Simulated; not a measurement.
# AlBH₂ (triplet): trial inputs and their diagnosis at distance Al2–H4 = 2.910 Å

2 inputs are run for AlBH₂ (triplet) as typed; the log has to tell whether the result can be used and what must change.

The runs use an electronic-structure code, Gaussian basis; the settings change from run to run.

29 further runs of the same task are left out: 2 for a mislabelled method, 21 that didn't finish, 6 set aside as unsound or not needed.

## Step 1: The geometry

The geometry derives from a PBE0/def2-TZVP stationary point (not a proven minimum). One bond is set to the value named and the two fragments are kept rigid.

4 atoms, charge 0, spin multiplicity 3.

Atoms are counted from 1 here; the program's logs count them from 0.

Bond lengths: B1–Al2 2.079 Å, Al2–H3 1.585 Å. Angles: B1–Al2–H3 117.0°.

## Step 2: Attempt 1

Input file in.yaml:

```yaml
crystal:
  periodic: [false, false, false]
  atoms:
    - {symbol: B, position_ang: [0.000000, -0.029889, 1.566378]}
    - {symbol: Al, position_ang: [0.000000, -0.029889, -0.512950]}
    - {symbol: H, position_ang: [0.000000, -1.441216, -1.233457]}
    - {symbol: H, position_ang: [0.000000, 2.561899, -1.836103]}
basis:
  gaussian: {orbitals: 6-31G}
magnetization: {spin_polarized: false, initial_magnetization: 2}
correlation: {method: full_ci, electrons: outside_noble_gas}
```

The run is started by

```console
$ dft run in.yaml --threads 1 --pin off --events-out ev --progress --plain --max-ram 2393MiB
```

Output:

```text
Error: YAML parse error: error: line 11 column 23: unknown variant `full_ci`, expected one of mp2, rpa, ccsd, ccsd_t, bccd, bccd_t, ccsdt, ccsdt_q, ccsdt_q_b, ccsdtq, fci, sc_nevpt2, fic_nevpt4_sd, fic_mrcisd_q, fic_mrcisd_q_relaxed
  --> <input>:11:23
   |
 9 |   gaussian: {orbitals: 6-31G}
10 | magnetization: {spin_polarized: false, initial_magnetization: 2}
11 | correlation: {method: full_ci, electrons: outside_noble_gas}
   |                       ^ unknown variant `full_ci`, expected one of mp2, rpa, ccsd, ccsd_t, bccd, bccd_t, ccsdt, ccsdt_q, ccsdt_q_b, ccsdtq, fci, sc_nevpt2, fic_nevpt4_sd, fic_mrcisd_q, fic_mrcisd_q_relaxed
```

Run time: 0.03 s. Hardware: 1 thread of Arm Neoverse V1, shared host.

**Diagnosis.** The run was refused. The method's name isn't one that the program knows. Cure: name one from the list in the message.

## Step 3: Attempt 2

Input file in.yaml:

```yaml
crystal:
  periodic: [false, false, false]
  atoms:
    - {symbol: B, position_ang: [0.000000, -0.029889, 1.566378]}
    - {symbol: Al, position_ang: [0.000000, -0.029889, -0.512950]}
    - {symbol: H, position_ang: [0.000000, -1.441216, -1.233457]}
    - {symbol: H, position_ang: [0.000000, 2.561899, -1.836103]}
basis:
  gaussian: {orbitals: "6-31G*"}
magnetization: {spin_polarized: false, initial_magnetization: 2}
correlation: {method: ccsd_t, frozen_orbitals: {B: 9}}
accuracy: high
output: {forces: true}
```

Same command.

Output:

```text
Functional definition: HF
  name "HF"
  cite "Fock, Z. Phys. 61, 126 (1930) doi:10.1007/BF01340294"
  parent pbe
  exchange = exact_x
  correlation = 0
Error: "frozen_orbitals" has no count for Al
```

It took 0.03 s on 1 thread of Arm Neoverse V1, shared host.

What is wrong: The run was refused. The frozen-orbital counts are incomplete or too large. Cure: leave frozen_orbitals out, or give each element a count that its core has.

## Step 4: Summary

```csv
attempt,level,ended,cause,time
1,'full_ci'/6-31G,refused,the method's name isn't one that the program knows,0.03 s
2,CCSD(T) on ROHF/6-31G*,refused,the frozen-orbital counts are incomplete or too large,0.03 s
```

2 refused.
